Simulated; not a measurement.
LaAlO₃ (cubic perovskite): measured values beside static-lattice DFT from the program (plane waves, PAW), each functional on its own relaxed cell.

Basis and source of the measured values:
- a, V: high temperature; as given in Fedwa El-Mellouhi, Edward N. Brothers, Melissa J. Lucero et al., Physical Review B (2013), arXiv:1211.6371

```csv
quantity,measured,HSE06,PBE
a (Å),3.810,3.776,…
V (Å³/atom),11.06,10.77,…
```

Problem. Fill in the missing entries.

Solution. 
- a (Å), PBE: 3.812
- V (Å³/atom), PBE: 11.08

Where the basis is not the static lattice, differences also hold thermal and zero-point effects, which the calculations leave out.

Not the usual ambient phase: LaAlO3, cubic perovskite. Unstable at this level: LaAlO3, cubic perovskite with PBE. All cells were relaxed under the symmetry of their starts (and spin orders); stability against distortions was not tested throughout. Spin–orbit coupling is left out wherever it is not named.

Potentials: the later of the program's two PAW sets.

The program is a plane-wave DFT code.
